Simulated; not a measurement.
# SrTiO3: computed property card

SrTiO3:
```cif
data_O3SrTi
_chemical_formula_sum 'Sr1 Ti1 O3'
_space_group_name_H-M_alt 'Pm-3m'
_space_group_IT_number 221
_space_group_name_Hall '-P 4 2 3'
_cell_length_a 3.85481
_cell_length_b 3.85481
_cell_length_c 3.85481
_cell_angle_alpha 90.000
_cell_angle_beta 90.000
_cell_angle_gamma 90.000
loop_
_atom_site_label
_atom_site_type_symbol
_atom_site_symmetry_multiplicity
_atom_site_Wyckoff_symbol
_atom_site_fract_x
_atom_site_fract_y
_atom_site_fract_z
_atom_site_occupancy
Sr1 Sr 1 a 0.00000 0.00000 0.00000 1
Ti1 Ti 1 b 0.50000 0.50000 0.50000 1
O1 O 3 c 0.00000 0.50000 0.50000 1
```

Space group Pm-3m (No. 221), cubic perovskite; conventional cell a = b = c = 3.855 Å, α = β = γ = 90.00°.

Method: the unnamed program at the LDA level (PAW). Structure relaxed to zero pressure with the same functional. Other levels are named where they apply.

**Cell and energy**

* **Volume per atom**: 11.46 Å³
* **Density**: 5.32 g/cm³
* **Formation energy from the elements (no fitted shifts)**: -3.37 eV/atom

**Electronic structure**

* **Band gap**: 1.86 eV (indirect)
* **Valence-band maximum**: at R
* **Conduction-band minimum**: at Γ
* **Smallest direct gap on the standard path**: 2.17 eV
* **Electron effective mass, band 1 of 3 at the edge**: 5.6 along [100], 0.79 along [110], 0.62 along [111] (mₑ)
* **Electron effective mass, band 2 of 3 at the edge**: 0.36 along [100], 0.58 along [110], 0.48 along [111] (mₑ)
* **Electron effective mass, band 3 of 3 at the edge**: 0.36 along [100], 0.36 along [110], 0.48 along [111] (mₑ)

**Mechanics**

- Bulk modulus (Birch–Murnaghan fit) = 202 GPa
- Pressure derivative B′ = 4.4
- Elastic constants (relaxed ions, GPa) = C11 = 384, C12 = 111, C44 = 119
- Mechanical stability = stable (all eigenvalues of C positive)
- Hill bulk and shear moduli = 202 and 126 GPa
- Young's modulus = 312 GPa
- Poisson's ratio = 0.24
- Debye temperature from the elastic constants = 712 K

**Dielectric response**

* **Electronic dielectric constant ε∞ (DFPT)**: 6.30
* **Born charges (a third of the trace)**: Sr +2.56, Ti +7.32, O -3.29 e

**Phonons**

Highest zone-centre frequency (without LO–TO term): 69.0 meV
Zone-centre stability: unstable, softest mode 22i cm⁻¹
Dynamical stability on the path: unstable, down to 97i cm⁻¹

Measured values beside these (the calculation is for a static lattice, so differences also hold thermal and zero-point effects unless the basis says static lattice):

| quantity | measured | LDA | basis and source |
|---|---|---|---|
| gap (eV) | 3.59 | 1.86 (no spin–orbit coupling) | indirect; static lattice; as given in Anna Miglio, Véronique Brousseau-Couture, Emile Godbout et al., npj Computational Materials (2020), arXiv:2011.12765 |
| a (Å) | 3.890 | 3.855 | 0 K or low temperature; 0 K; cubic phase extrapolated to 0 K; as given in D. I. Bilc, R. Orlando, R. Shaltaf et al., Physical Review B (2008), arXiv:0805.0753 |
| ε∞ | 5.20 | 6.30 | temperature not stated; as given in Aleksandr Pishtshev, Physica B Condensed Matter (2010), arXiv:1006.0353 |
| C11 (GPa) | 318 | 384 | room temperature; 273 K; as given in Carl M Frostenson, Erik Jedvik Granhed, Vivekanand Shukla et al., Electronic Structure (2021), arXiv:2109.07393 |
| C12 (GPa) | 103 | 111 | room temperature; 273 K; as given in Carl M Frostenson, Erik Jedvik Granhed, Vivekanand Shukla et al., Electronic Structure (2021), arXiv:2109.07393 |
| C44 (GPa) | 124 | 119 | room temperature; 273 K; as given in Carl M Frostenson, Erik Jedvik Granhed, Vivekanand Shukla et al., Electronic Structure (2021), arXiv:2109.07393 |

Symmetry was held in the LDA relaxation. The run is not spin-polarised. The references are the lowest solids computed at this level, not always the standard phases (solids in place of the gases). Spin–orbit coupling is left out wherever it is not named.

Potentials: the earlier of the program's two PAW sets. The files were generated under PBE; for other functionals the program regenerates the frozen cores, and for LDA and PBEsol the local potential too.
